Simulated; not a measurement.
# BeSiH (quartet): trial inputs and their diagnosis at angle Be2–Si1–H3 = 180.0°

3 inputs are run for BeSiH (quartet) as typed; the log has to tell whether the result can be used and what must change.

Program: an electronic-structure code, Gaussian basis. Level of theory: the settings change from run to run. These are calculated values, not measurements.

11 further runs of the same task are left out: 8 that didn't finish, 3 set aside as unsound or not needed. Runs told in other sessions of the task aren't counted.

## Step 1: What is computed

The geometry derives from a PBE0/def2-TZVP stationary point (not a proven minimum). One angle is set to the value named; bond lengths are kept.

3 atoms, charge 0, spin multiplicity 4.

Atoms are counted from 1 here; the program's logs count them from 0.

Bond lengths: Si1–Be2 2.079 Å, Si1–H3 1.489 Å. Angles: Be2–Si1–H3 180.0°.

## Step 2: Attempt 1

in.yaml reads:

```yaml
crystal:
  periodic: [false, false, false]
  atoms:
    - {symbol: Si, position_ang: [0.000000, 0.000000, 0.196700]}
    - {symbol: Be, position_ang: [0.000000, 0.000000, -1.882500]}
    - {symbol: H, position_ang: [0.000000, 0.000000, 1.685800]}
basis:
  gaussian: {orbitals: aug-cc-pVDZ, point_charges: [{charge: -0.50, position_ang: [4.951, 0.018, -0.225]}]}
magnetization: {spin_polarized: true, initial_magnetization: 4}
hamiltonian: {xc: {name: r2SCAN}}
correlation: {method: ccsd_t, electrons: outside_noble_gas}
scf: {lower_state_search: light}
```

Run with:

```sh
> dft run in.yaml --threads 1 --pin off --events-out ev --progress --plain --max-ram 2393MiB
```

Log:

```text
Error: a molecule whose nuclei and cores have a total charge of 19 cannot have a net charge of 0 together with 4 unpaired electrons
```

Run time: 0.03 s. Hardware: 1 thread of Arm Neoverse V2, shared host.

What is wrong: The run was refused. The number of unpaired electrons doesn't fit the electron count. To mend it, make charge and initial_magnetization agree.

## Step 3: Attempt 2

in.yaml reads:

```yaml
crystal:
  periodic: [false, false, false]
  atoms:
    - {symbol: Si, position_ang: [0.000000, 0.000000, 0.196700]}
    - {symbol: Be, position_ang: [0.000000, 0.000000, -1.882500]}
    - {symbol: H, position_ang: [0.000000, 0.000000, 1.685800]}
basis:
  gaussian: {orbitals: def2-TZVP}
magnetization: {spin_polarized: false, initial_magnetization: 3}
correlation: {method: sc_nevpt2, electrons: outside_noble_gas, active_space: {window: {electrons: 5, orbitals: 5}, states: [{multiplicity: 4, irrep: T2g, weights: [1]}]}}
```

The command is unchanged.

Log:

```text
Functional definition: HF
  name "HF"
  cite "Fock, Z. Phys. 61, 126 (1930) doi:10.1007/BF01340294"
  parent pbe
  exchange = exact_x
  correlation = 0
797 factors; integrals over basis functions are off by at most 2.4e-7 eV
mean field evaluation 1: about -8272.0224 eV, gradient 7.6e0 eV
mean field evaluation 2: about -8272.0276 eV, gradient 7.6e0 eV
mean field evaluation 4: about -8273.2361 eV, gradient 1.5e0 eV
mean field evaluation 8: about -8273.3139 eV, gradient 1.8e-1 eV
mean field -8273.31462338 eV, -304.0387045553 hartree, gradient 9.3e-6 eV, S^2 3.750000; 0 other end points of the search recorded, 0 dependent functions left out
reference -8273.31462338 eV, -304.0387045553 hartree; 11, 8 occupied and 51, 54 virtual orbitals, 797 factors
Error: the irrep T2g is not accepted for these orbitals, which take A1, B1, B2, A2, or 1 to 4
```

Run time: 0.45 s. Hardware: 1 thread of Arm Neoverse V2, shared host.

Diagnosis: The run stopped with an error. The symmetry label isn't among those of the (sub)group in which the program labels its orbitals. Fix: name an irrep that the log lists.

## Step 4: Attempt 3

in.yaml reads:

```yaml
crystal:
  periodic: [false, false, false]
  atoms:
    - {symbol: Si, position_ang: [0.000000, 0.000000, 0.196700]}
    - {symbol: Be, position_ang: [0.000000, 0.000000, -1.882500]}
    - {symbol: H, position_ang: [0.000000, 0.000000, 1.685800]}
basis:
  gaussian: {orbitals: 6-31G}
magnetization: {spin_polarized: false, initial_magnetization: 3}
correlation: {method: fic_mrcisd_q, electrons: valence, active_space: {window: {electrons: 5, orbitals: 5}, states: [{multiplicity: 4, irrep: T2g, weights: [1]}]}}
```

The command is unchanged.

Log:

```text
Functional definition: HF
  name "HF"
  cite "Fock, Z. Phys. 61, 126 (1930) doi:10.1007/BF01340294"
  parent pbe
  exchange = exact_x
  correlation = 0
491 factors; integrals over basis functions are off by at most 1.1e-7 eV
mean field evaluation 1: about -8271.0573 eV, gradient 6.8e0 eV
mean field evaluation 2: about -8271.0632 eV, gradient 6.8e0 eV
mean field evaluation 4: about -8272.1896 eV, gradient 1.1e0 eV
mean field evaluation 8: about -8272.2286 eV, gradient 1.1e-4 eV
mean field -8272.22855307 eV, -303.9987922074 hartree, gradient 1.3e-6 eV, S^2 3.750000; 0 other end points of the search recorded, 0 dependent functions left out
reference -8272.22855307 eV, -303.9987922074 hartree; 11, 8 occupied and 13, 16 virtual orbitals, 491 factors
Error: the irrep T2g is not accepted for these orbitals, which take A1, B1, B2, A2, or 1 to 4
```

Run time: 0.18 s. Hardware: 1 thread of Arm Neoverse V2, shared host.

Diagnosis: The run stopped with an error. The symmetry label isn't among those of the (sub)group in which the program labels its orbitals. Fix: name an irrep that the log lists.

## Step 5: How the runs ended

```tsv
attempt	level	ended	cause	time
1	CCSD(T)/aug-cc-pVDZ	refused	the number of unpaired electrons doesn't fit the electron count	0.03 s
2	NEVPT2(5,5)/def2-TZVP	stopped by an error	the symmetry label isn't among those of the (sub)group in which the program labels its orbitals	0.45 s
3	MRCISD+Q(5,5)/6-31G	stopped by an error	the symmetry label isn't among those of the (sub)group in which the program labels its orbitals	0.18 s
```

1 refused, 2 stopped by an error.
